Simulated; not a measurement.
Q: YN (rock salt, Fm-3m) is relaxed with PBE (plane waves, PAW). What lattice parameters of the conventional cell result?

A: a = 4.906 Å.

Q: Is it a metal or does it have a gap at this level?

A: A gap of 0.21 eV, indirect.

Measured, for comparison: a (Å) 4.877 [temperature not stated; as given in G. Soto, M.G. Moreno-Armenta, A. Reyes-Serrato, Computational Materials Science (2007), arXiv:cond-mat/0703568] against 4.906. The calculation is for a static lattice.

The cell was relaxed with PBE under the symmetry of its start. The run is not spin-polarised. Scalar-relativistic: spin–orbit coupling is off unless named, which matters more the heavier the elements.

Potentials: the later of the program's two PAW sets.
